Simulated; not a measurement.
**CHBSi (singlet): correlated methods under varied settings at a displaced geometry (v2)**

What do other methods and options give for CHBSi (singlet) at this geometry, and how long do they take?

The runs use an electronic-structure code, Gaussian basis; the settings change from run to run.

13 further runs of the same task are left out: 4 that didn't finish, 9 set aside as unsound or not needed. Runs told in other sessions of the task aren't counted.

### 1 The system

The geometry is a PBE0/def2-TZVP stationary point (not a proven minimum) with its atoms shifted at random (size 0.100 Å).

4 atoms, charge 0, spin multiplicity 1.

Atoms are counted from 1 here; the program's logs count them from 0.

Bond lengths: B1–C2 1.361 Å, B1–H4 1.199 Å, C2–Si3 1.686 Å. Angles: C2–B1–H4 172.0°, B1–C2–Si3 170.3°.

### 2 CISD/STO-3G

Input file in.yaml:

```yaml
crystal:
  periodic: [false, false, false]
  atoms:
    - {symbol: B, position_ang: [0.064568, 0.023749, 0.797341]}
    - {symbol: C, position_ang: [-0.100306, 0.032123, -0.553665]}
    - {symbol: Si, position_ang: [-0.023685, -0.000301, -2.237145]}
    - {symbol: H, position_ang: [0.059423, -0.055571, 1.993469]}
basis:
  gaussian: {orbitals: STO-3G}
correlation: {active_space: {ras: {orbitals: [6, 0, 7], electrons: 12, max_holes: 2, max_particles: 2}, fixed_orbitals: true}}
accuracy: high
```

Launch:

```console
$ dft run in.yaml --threads 1 --pin off --events-out ev --progress --plain --max-ram 2393MiB
```

The program printed:

```text
Functional definition: HF
  name "HF"
  cite "Fock, Z. Phys. 61, 126 (1930) doi:10.1007/BF01340294"
  parent pbe
  exchange = exact_x
  correlation = 0
345 factors; integrals over basis functions are off by at most 2.5e-8 eV
mean field evaluation 1: about -9461.9017 eV, gradient 2.4e1 eV
mean field evaluation 2: about -9461.9047 eV, gradient 2.4e1 eV
mean field evaluation 4: about -9463.8970 eV, gradient 2.2e0 eV
mean field evaluation 8: about -9463.9208 eV, gradient 4.7e-2 eV
mean field -9463.92077648 eV, -347.7926736597 hartree, gradient 8.0e-8 eV, S^2 0.000000; 0 other end points of the search recorded, 0 dependent functions left out
reference -9463.92077648 eV, -347.7926736597 hartree; 13, 13 occupied and 7, 7 virtual orbitals, 345 factors
state -9468.51551551 eV, -347.9615272048 hartree
Total energy: -9468.51551551 eV, -347.9615272048 hartree
```

It took 0.18 s on 1 thread of Intel Xeon 6975P-C, shared host.

From the report: 2,479 determinants.

### 3 CCSD(T) on UHF/STO-3G

in.yaml, as its differences from that of step 2:

```diff
@@ -9,3 +9,4 @@
   gaussian: {orbitals: STO-3G}
-correlation: {active_space: {ras: {orbitals: [6, 0, 7], electrons: 12, max_holes: 2, max_particles: 2}, fixed_orbitals: true}}
-accuracy: high
+magnetization: {spin_polarized: true, initial_magnetization: 0}
+correlation: {method: ccsd_t, electrons: valence}
+output: {forces: true}
```

Launched as before.

The program printed, shortened:

```text
Functional definition: HF
  name "HF"
  cite "Fock, Z. Phys. 61, 126 (1930) doi:10.1007/BF01340294"
  parent pbe
[...]
235 factors; integrals over basis functions are off by at most 6.3e-5 eV
[...]
mean field -9463.92075341 eV, -347.7926728118 hartree, gradient 6.5e-7 eV, S^2 0.000000; 12 other end points of the search recorded, 0 dependent functions left out
determinant -9463.92075341 eV, -347.7926728118 hartree, with singles and doubles -9468.90745613 eV, -347.9759307569 hartree
determinant -9462.40722372 eV, -347.7370516216 hartree, with singles and doubles -9465.86168049 eV, -347.8640005665 hartree
determinant -9462.37680973 eV, -347.7359339282 hartree, with singles and doubles -9465.83758990 eV, -347.8631152537 hartree
7 core orbitals not correlated: weight in the atoms' cores, before any rotation towards them, 1.000 or more for the frozen orbitals, at most 0.000 for the correlated occupied ones
reference -9463.92075341 eV, -347.7926728118 hartree; 6, 6 occupied and 7, 7 virtual orbitals, 235 factors
second order -4.78438252 eV of doubles, -0.00000000 eV of singles
cycle   1  -4.98649884 eV  change    2.0e-4 eV  update   4.9e-4
[...]
cycle   6  -4.98672506 eV  change   -1.3e-9 eV  update   5.3e-9
perturbative correction -0.47084145 eV, -0.0173031043 hartree
[...]
Total energy: -9469.37831992 eV, -347.9932346821 hartree
Atom 0 at     0.064568     0.023749     0.797341 Å, force    -0.654755    -0.243543    -0.272551 eV/Å
Atom 1 at    -0.100306     0.032123    -0.553665 Å, force     0.463151     0.079972     0.849914 eV/Å
Atom 2 at    -0.023685    -0.000301    -2.237145 Å, force    -0.055995     0.004669     0.270327 eV/Å
Atom 3 at     0.059423    -0.055571     1.993469 Å, force     0.247599     0.158902    -0.847690 eV/Å
Dipole moment:     0.037676     0.002326    -0.340382 e Å
```

Run time: 0.69 s. Hardware: 1 thread of Intel Xeon 6975P-C, shared host.

From the report: ⟨S²⟩ of the determinant 0.000 (pure singlet: 0.00); correlation -5.4576 eV; T1 0.020; largest double amplitude 0.09.

### 4 BCCD on RHF/def2-SVPD

in.yaml, as its differences from that of step 3:

```diff
@@ -8,5 +8,6 @@
 basis:
-  gaussian: {orbitals: STO-3G}
-magnetization: {spin_polarized: true, initial_magnetization: 0}
-correlation: {method: ccsd_t, electrons: valence}
-output: {forces: true}
+  gaussian: {orbitals: def2-SVPD}
+magnetization: {spin_polarized: false}
+correlation: {method: bccd, electrons: outside_noble_gas}
+accuracy: high
+scf: {lower_state_search: full}
```

Same command.

The program printed, shortened:

```text
Functional definition: HF
  name "HF"
  cite "Fock, Z. Phys. 61, 126 (1930) doi:10.1007/BF01340294"
  parent pbe
[...]
1294 factors; integrals over basis functions are off by at most 3.5e-9 eV
[...]
mean field -9573.52062213 eV, -351.8203936981 hartree, gradient 2.1e-8 eV, S^2 0.000000; 0 other end points of the search recorded, 0 dependent functions left out
7 core orbitals not correlated: weight in the atoms' cores, before any rotation towards them, 1.000 or more for the frozen orbitals, at most 0.000 for the correlated occupied ones
reference -9573.52062213 eV, -351.8203936981 hartree; 6, 6 occupied and 59, 59 virtual orbitals, 1294 factors
second order -7.90655383 eV of doubles, -0.00000000 eV of singles
cycle   1  -8.07316925 eV  change   -1.7e-1 eV  update   1.0e-1
[...]
cycle  28  -8.44698800 eV  change  -4.4e-10 eV  update  5.8e-10
Total energy: -9581.96761013 eV, -352.1308147814 hartree
```

Run time: 4 s. Hardware: 1 thread of Intel Xeon 6975P-C, shared host; peak memory 0.36 GiB.

From the report: correlation -8.4470 eV; largest double amplitude 0.07.

### 5 BCCD(T) on UHF/cc-pVDZ

in.yaml, as its differences from that of step 4:

```diff
@@ -8,6 +8,4 @@
 basis:
-  gaussian: {orbitals: def2-SVPD}
-magnetization: {spin_polarized: false}
-correlation: {method: bccd, electrons: outside_noble_gas}
-accuracy: high
-scf: {lower_state_search: full}
+  gaussian: {orbitals: cc-pVDZ}
+magnetization: {spin_polarized: true, initial_magnetization: 0}
+correlation: {method: bccd_t, electrons: outside_noble_gas, diis_vectors: 12}
```

Same command.

The program printed, shortened:

```text
Functional definition: HF
  name "HF"
  cite "Fock, Z. Phys. 61, 126 (1930) doi:10.1007/BF01340294"
  parent pbe
[...]
495 factors; integrals over basis functions are off by at most 1.2e-3 eV
[...]
mean field -9577.40509447 eV, -351.9631454234 hartree, gradient 2.3e-6 eV, S^2 0.000000; 10 other end points of the search recorded, 0 dependent functions left out
determinant -9577.40509447 eV, -351.9631454234 hartree, with singles and doubles -9585.59899376 eV, -352.2642656683 hartree
determinant -9575.50393934 eV, -351.8932792609 hartree, with singles and doubles -9582.67585433 eV, -352.1568422757 hartree
determinant -9575.48412648 eV, -351.8925511517 hartree, with singles and doubles -9582.65810386 eV, -352.1561899580 hartree
7 core orbitals not correlated: weight in the atoms' cores, before any rotation towards them, 1.000 or more for the frozen orbitals, at most 0.000 for the correlated occupied ones
reference -9577.40509447 eV, -351.9631454234 hartree; 6, 6 occupied and 38, 38 virtual orbitals, 495 factors
second order -7.60432201 eV of doubles, -0.00000000 eV of singles
cycle   1  -8.16169106 eV  change    3.2e-2 eV  update   1.0e-2
[...]
cycle   8  -8.16880224 eV  change   -5.9e-6 eV  update   9.0e-6
perturbative correction -0.53977413 eV, -0.0198363335 hartree
Total energy: -9586.11367085 eV, -352.2831797024 hartree
```

Wall time 3.1 s (1 thread of Intel Xeon 6975P-C, shared host).

From the report: ⟨S²⟩ of the determinant 0.000 (pure singlet: 0.00); correlation -8.7086 eV; largest double amplitude 0.07.

### 6 CISD/cc-pVDZ

Input file in.yaml:

```yaml
crystal:
  periodic: [false, false, false]
  atoms:
    - {symbol: B, position_ang: [0.064568, 0.023749, 0.797341]}
    - {symbol: C, position_ang: [-0.100306, 0.032123, -0.553665]}
    - {symbol: Si, position_ang: [-0.023685, -0.000301, -2.237145]}
    - {symbol: H, position_ang: [0.059423, -0.055571, 1.993469]}
basis:
  gaussian: {orbitals: cc-pVDZ, point_charges: [{charge: -1.00, position_ang: [4.646, 0.319, 0.338]}]}
correlation: {active_space: {ras: {orbitals: [6, 0, 38], electrons: 12, max_holes: 2, max_particles: 2}, fixed_orbitals: true}}
scf: {lower_state_search: light}
output: {forces: true}
```

Launched as before.

The program printed, shortened:

```text
Functional definition: HF
  name "HF"
  cite "Fock, Z. Phys. 61, 126 (1930) doi:10.1007/BF01340294"
  parent pbe
[...]
495 factors; integrals over basis functions are off by at most 1.2e-3 eV
[...]
mean field -9577.44410434 eV, -351.9645790097 hartree, gradient 9.7e-7 eV, S^2 0.000000; 0 other end points of the search recorded, 0 dependent functions left out
reference -9577.44410434 eV, -351.9645790097 hartree; 13, 13 occupied and 38, 38 virtual orbitals, 495 factors
state -9584.77652604 eV, -352.2340405371 hartree
[...]
Total energy: -9584.77652604 eV, -352.2340405371 hartree
Atom 0 at     0.064568     0.023749     0.797341 Å, force    -0.064551    -0.226878     1.414023 eV/Å
Atom 1 at    -0.100306     0.032123    -0.553665 Å, force    -0.202268     0.079755    -1.121150 eV/Å
Atom 2 at    -0.023685    -0.000301    -2.237145 Å, force     0.095272     0.011221     0.123502 eV/Å
Atom 3 at     0.059423    -0.055571     1.993469 Å, force     0.196136     0.138510    -0.428142 eV/Å
Dipole moment:     0.222119     0.008474     0.139521 e Å
```

It took 2.4 s on 1 thread of Intel Xeon 6975P-C, shared host.

From the report: 73,531 determinants.

### 7 BCCD on UHF/cc-pVDZ

Input file in.yaml:

```yaml
crystal:
  periodic: [false, false, false]
  atoms:
    - {symbol: B, position_ang: [0.064568, 0.023749, 0.797341]}
    - {symbol: C, position_ang: [-0.100306, 0.032123, -0.553665]}
    - {symbol: Si, position_ang: [-0.023685, -0.000301, -2.237145]}
    - {symbol: H, position_ang: [0.059423, -0.055571, 1.993469]}
basis:
  gaussian: {orbitals: cc-pVDZ}
magnetization: {spin_polarized: true, initial_magnetization: 0}
correlation: {method: bccd, electrons: outside_noble_gas}
```

The command is unchanged.

The program printed, shortened:

```text
Functional definition: HF
  name "HF"
  cite "Fock, Z. Phys. 61, 126 (1930) doi:10.1007/BF01340294"
  parent pbe
[...]
495 factors; integrals over basis functions are off by at most 1.2e-3 eV
[...]
mean field -9577.40509447 eV, -351.9631454234 hartree, gradient 2.3e-6 eV, S^2 0.000000; 10 other end points of the search recorded, 0 dependent functions left out
determinant -9577.40509447 eV, -351.9631454234 hartree, with singles and doubles -9585.59899376 eV, -352.2642656683 hartree
determinant -9575.50393934 eV, -351.8932792609 hartree, with singles and doubles -9582.67585433 eV, -352.1568422757 hartree
determinant -9575.48412648 eV, -351.8925511517 hartree, with singles and doubles -9582.65810386 eV, -352.1561899580 hartree
7 core orbitals not correlated: weight in the atoms' cores, before any rotation towards them, 1.000 or more for the frozen orbitals, at most 0.000 for the correlated occupied ones
reference -9577.40509447 eV, -351.9631454234 hartree; 6, 6 occupied and 38, 38 virtual orbitals, 495 factors
second order -7.60432201 eV of doubles, -0.00000000 eV of singles
cycle   1  -8.16169106 eV  change    3.2e-2 eV  update   1.0e-2
[...]
cycle   8  -8.16880224 eV  change   -5.9e-6 eV  update   9.0e-6
Total energy: -9585.57389671 eV, -352.2633433689 hartree
```

Wall time 3.1 s (1 thread of Intel Xeon 6975P-C, shared host).

From the report: ⟨S²⟩ of the determinant 0.000 (pure singlet: 0.00); correlation -8.1688 eV; largest double amplitude 0.07.

### 8 BCCD on UHF/6-31G*

in.yaml, as its differences from that of step 7:

```diff
@@ -8,4 +8,5 @@
 basis:
-  gaussian: {orbitals: cc-pVDZ}
+  gaussian: {orbitals: "6-31G*", point_charges: [{charge: 1.00, position_ang: [3.490, 0.284, -0.604]}]}
 magnetization: {spin_polarized: true, initial_magnetization: 0}
 correlation: {method: bccd, electrons: outside_noble_gas}
+accuracy: high
```

Launched as before.

The program printed, shortened:

```text
Functional definition: HF
  name "HF"
  cite "Fock, Z. Phys. 61, 126 (1930) doi:10.1007/BF01340294"
  parent pbe
[...]
966 factors; integrals over basis functions are off by at most 3.9e-9 eV
[...]
mean field -9577.02494380 eV, -351.9491751442 hartree, gradient 8.0e-9 eV, S^2 0.000000; 10 other end points of the search recorded, 0 dependent functions left out
determinant -9577.02494380 eV, -351.9491751442 hartree, with singles and doubles -9584.94399512 eV, -352.2401949123 hartree
determinant -9575.29991941 eV, -351.8857816668 hartree, with singles and doubles -9582.19726478 eV, -352.1392544342 hartree
determinant -9574.77070849 eV, -351.8663335244 hartree, with singles and doubles -9581.71179669 eV, -352.1214138107 hartree
7 core orbitals not correlated: weight in the atoms' cores, before any rotation towards them, 1.000 or more for the frozen orbitals, at most 0.000 for the correlated occupied ones
reference -9577.02494380 eV, -351.9491751442 hartree; 6, 6 occupied and 38, 38 virtual orbitals, 966 factors
second order -7.37442099 eV of doubles, -0.00000000 eV of singles
cycle   1  -7.87997203 eV  change    3.9e-2 eV  update   9.6e-3
[...]
cycle  23  -7.88716203 eV  change  -7.0e-10 eV  update   1.1e-9
Total energy: -9584.91210583 eV, -352.2390230027 hartree
```

Wall time 7.5 s (1 thread of Intel Xeon 6975P-C, shared host); peak memory 0.27 GiB.

From the report: ⟨S²⟩ of the determinant 0.000 (pure singlet: 0.00); correlation -7.8872 eV; largest double amplitude 0.08.

### 9 HF/cc-pVDZ

in.yaml, as its differences from that of step 8:

```diff
@@ -8,5 +8,6 @@
 basis:
-  gaussian: {orbitals: "6-31G*", point_charges: [{charge: 1.00, position_ang: [3.490, 0.284, -0.604]}]}
+  gaussian: {orbitals: cc-pVDZ, fitting: {mean_field: def2-universal-jkfit}}
 magnetization: {spin_polarized: true, initial_magnetization: 0}
-correlation: {method: bccd, electrons: outside_noble_gas}
+hamiltonian: {xc: hf}
 accuracy: high
+output: {orbitals: {seedname: orbitals}}
```

Launched as before.

The program printed:

```text
Functional definition: HF
  name "HF"
  cite "Fock, Z. Phys. 61, 126 (1930) doi:10.1007/BF01340294"
  parent pbe
  exchange = exact_x
  correlation = 0
296 factors; integrals over basis functions are off by at most 2.3e-1 eV
mean field evaluation 1: about -9573.8632 eV, gradient 2.5e1 eV
mean field evaluation 2: about -9575.5730 eV, gradient 1.7e1 eV
mean field evaluation 4: about -9577.4001 eV, gradient 6.8e-1 eV
mean field evaluation 8: about -9576.6531 eV, gradient 5.4e0 eV
mean field evaluation 16: about -9577.3983 eV, gradient 1.7e-1 eV
mean field evaluation 32: about -9576.7799 eV, gradient 4.4e0 eV
mean field evaluation 64: about -9576.0005 eV, gradient 5.4e0 eV
mean field evaluation 96: about -9573.8632 eV, gradient 2.5e1 eV
mean field -9577.40458711 eV, -351.9631267782 hartree, gradient 7.5e-9 eV, S^2 0.000000; 0 other end points of the search recorded, 0 dependent functions left out
reference -9577.40458711 eV, -351.9631267782 hartree; 13, 13 occupied and 38, 38 virtual orbitals, 296 factors
Total energy: -9577.40458711 eV, -351.9631267782 hartree
```

Wall time 0.48 s (1 thread of Intel Xeon 6975P-C, shared host).

From the report: ⟨S²⟩ of the determinant 0.000 (pure singlet: 0.00).

### 10 CCSD/STO-3G

Input file in.yaml:

```yaml
crystal:
  periodic: [false, false, false]
  atoms:
    - {symbol: B, position_ang: [0.064568, 0.023749, 0.797341]}
    - {symbol: C, position_ang: [-0.100306, 0.032123, -0.553665]}
    - {symbol: Si, position_ang: [-0.023685, -0.000301, -2.237145]}
    - {symbol: H, position_ang: [0.059423, -0.055571, 1.993469]}
basis:
  gaussian: {orbitals: STO-3G, fitting: {mean_field: def2-universal-jkfit}}
magnetization: {spin_polarized: false}
hamiltonian: {xc: {name: B3LYP}, pseudopotentials: {relativity: none}}
correlation: {method: ccsd, electrons: outside_noble_gas}
accuracy: high
```

Launched as before.

The program printed, shortened:

```text
Functional definition: B3LYP
  name "B3LYP"
  cite "Stephens, Devlin, Chabalowski & Frisch, J. Phys. Chem. 98, 11623 (1994) doi:10.1021/j100096a001"
  cite "Becke, Phys. Rev. A 38, 3098 (1988) doi:10.1103/PhysRevA.38.3098"
  cite "Lee, Yang & Parr, Phys. Rev. B 37, 785 (1988) doi:10.1103/PhysRevB.37.785"
  cite "Vosko, Wilk & Nusair, Can. J. Phys. 58, 1200 (1980) doi:10.1139/p80-159"
[...]
296 factors; integrals over basis functions are off by at most 7.5e-3 eV
[...]
mean field -9490.55662313 eV, -348.7715229697 hartree, gradient 2.7e-8 eV, S^2 0.000000; 0 other end points of the search recorded, 0 dependent functions left out
7 core orbitals not correlated: weight in the atoms' cores, before any rotation towards them, 0.999 or more for the frozen orbitals, at most 0.000 for the correlated occupied ones
reference -9463.71169208 eV, -347.7849899496 hartree; 6, 6 occupied and 7, 7 virtual orbitals, 296 factors
second order -5.07945444 eV of doubles, -0.13498651 eV of singles
cycle   1  -4.68292804 eV  change    5.1e-1 eV  update   1.4e-1
[...]
cycle  25  -5.11314896 eV  change   1.7e-10 eV  update  4.7e-10
Total energy: -9468.82484104 eV, -347.9728947082 hartree
```

It took 0.72 s on 1 thread of Intel Xeon 6975P-C, shared host.

From the report: correlation -5.1131 eV; T1 0.007; largest double amplitude 0.09. The orbitals are Kohn-Sham ones, so correlation energy and T1 don't compare with those on Hartree-Fock orbitals.

### 11 All runs side by side

| level | correlated | functions | energy (eV) | time |
| --- | --- | --- | --- | --- |
| CISD/STO-3G | outside noble gas | 20 | -9468.5155 | 0.18 s |
| CCSD(T) on UHF/STO-3G | valence | 20 | -9469.3783 | 0.69 s |
| BCCD on RHF/def2-SVPD | outside noble gas | 72 | -9581.9676 | 4 s |
| BCCD(T) on UHF/cc-pVDZ | outside noble gas | 51 | -9586.1137 | 3.1 s |
| CISD/cc-pVDZ (beside a point charge) | valence | 51 | -9584.7765 | 2.4 s |
| BCCD on UHF/cc-pVDZ | outside noble gas | 51 | -9585.5739 | 3.1 s |
| BCCD on UHF/6-31G* (beside a point charge) | outside noble gas | 51 | -9584.9121 | 7.5 s |
| HF/cc-pVDZ |  | 51 | -9577.4046 | 0.48 s |
| CCSD/STO-3G (on B3LYP orbitals) | outside noble gas | 20 | -9468.8248 | 0.72 s |

### 12 Summary of results

| quantity | value |
| --- | --- |
| runs | 9 |
| quickest | CISD/STO-3G, 0.18 s |
| slowest | BCCD on UHF/6-31G* (beside a point charge), 7.5 s |

**Reading.** Total energies in different bases, with other cores or another treatment of relativity can't be set against each other. BCCD on UHF/6-31G* (beside a point charge) took 42 times as long as CISD/STO-3G; the jobs differ in more than the method.
